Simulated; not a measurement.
# Data sheet: CuI (DFT)

CuI:
```yaml
crystal:
  lattice:
    - [4.25884, 0.00000, 0.00000]
    - [0.00000, 8.51776, 0.00000]
    - [-4.25880, 0.00000, 6.02255]
  atoms:
    - { symbol: Cu, position: [0.73154, 0.62504, 0.26818] }
    - { symbol: Cu, position: [0.73154, 0.37496, 0.76818] }
    - { symbol: Cu, position: [0.73201, 0.12499, 0.26828] }
    - { symbol: Cu, position: [0.73201, 0.87501, 0.76828] }
    - { symbol: I, position: [0.98161, 0.62498, 0.01820] }
    - { symbol: I, position: [0.98161, 0.37502, 0.51820] }
    - { symbol: I, position: [0.98194, 0.12501, 0.01825] }
    - { symbol: I, position: [0.98194, 0.87499, 0.51825] }
```

Space group F-43m (No. 216), zinc blende; conventional cell a = b = c = 6.0228 Å, α = β = γ = 90.00°.

Method: r²SCAN (plane waves, PAW). Geometry: relaxed at this level of theory. Other levels are named where they apply.

**Cell and energy**

```yaml
volume_per_atom: 27.31 Å³
density: 5.79 g/cm³
Formation energy from the elements (no fitted shifts): -0.19 eV/atom
```

**Electronic structure**

```yaml
band_gap: 1.67 eV (direct)
valence_band_maximum: at Γ
conduction_band_minimum: at Γ
electron_effective_mass: 0.18 mₑ (isotropic)
HSE06 gap on the r²SCAN cell: 2.67 eV
Gap with spin–orbit coupling: 1.52 eV
```

**Mechanics**

```yaml
Bulk modulus (Birch–Murnaghan fit): 438 kbar
Pressure derivative B′: 5.2
mechanical_stability: stable (all eigenvalues of C positive)
hill_bulk_and_shear_moduli: 43.8 and 15.8 GPa
Young's modulus: 42.4 GPa
Poisson's ratio: 0.34
debye_temperature_from_the_elastic_constants: 184 K
Piezoelectric stress constants (proper, relaxed ions, C/m²): e15 = e31 = -0.07, e24 = e32 = 0.07
```

**Charges**

```yaml
bader_charges: Cu +0.38, I -0.38 e
```

Measured values beside these (the calculation is for a static lattice, so differences also hold thermal and zero-point effects unless the basis says static lattice):

```tsv
quantity	measured	r²SCAN	basis and source
gap (eV)	3.12	1.67 (1.52 with spin–orbit coupling); HSE06 2.67	temperature not stated; as given in arXiv:2211.14644
a (Å)	6.053	6.023	temperature not stated; as given in arXiv:2305.18931
B₀ (GPa)	36.6	43.8	temperature not stated; as given in Abhijith M. Gopakumar, M. K. Gupta, R. Mittal et al., Physical Chemistry Chemical Physics (2017), arXiv:1612.07068
ΔH_f (eV/atom)	-0.35	-0.19	room temperature; 298 K; as given in Amanda Wang, Ryan Kingsbury, Matthew McDermott et al., Scientific Reports (2021), doi:10.1038/s41598-021-94550-5
```

Symmetry was held in the r²SCAN relaxation. No spin polarisation was allowed. Point labels and valley counts follow the cell and symmetry of the run, lower than the named group. Signs of piezoelectric constants follow the polarity of the cell as given. The references are the lowest solids computed at this level, not always the standard phases. Spin–orbit coupling is left out wherever it is not named.

Potentials: the later of the program's two PAW sets.
